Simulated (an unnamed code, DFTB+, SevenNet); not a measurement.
# fcc Pd, lattice parameter a

Reference value: 3.876 Å (measured, static lattice: zero-point anharmonic expansion removed; as tabulated in Mejia-Rodriguez and Trickey (2018), arXiv:1807.09216).

```
level (code)              value (Å)  error (%)
------------------------  ---------  ---------
GFN1-xTB (DFTB+)              3.992      +2.99
SevenNet-l3i5 (SevenNet)      3.955      +2.04
LDA (unnamed code)                  3.840      -0.93
PBE (unnamed code)                  3.943      +1.73
rVV10 (unnamed code)                3.978      +2.63
r²SCAN (unnamed code)               3.908      +0.83
PBE0 (unnamed code)                 3.911      +0.90
```

Nearest, and too close to rank with a margin of 0.10 % (twice that across the reference) picked here for doubts on the reference and the settings: r²SCAN (+0.83 %), PBE0 (+0.90 %), LDA (-0.93 %). GFN1-xTB (+2.99 %) lies farthest from it. No level tried lands within 0.5 %.

GFN1-xTB: the method was fitted mainly to molecules. Cutoffs and k meshes differ between the levels. The unnamed code's density-functional and Hartree–Fock values are scalar-relativistic unless marked +SOC, with PAW data made under PBE.

Machine-learned potentials (SevenNet-l3i5) are trained on DFT data, which may include these solids.

Differences are worked out from the printed values.

The unnamed code is a program for electronic structure.
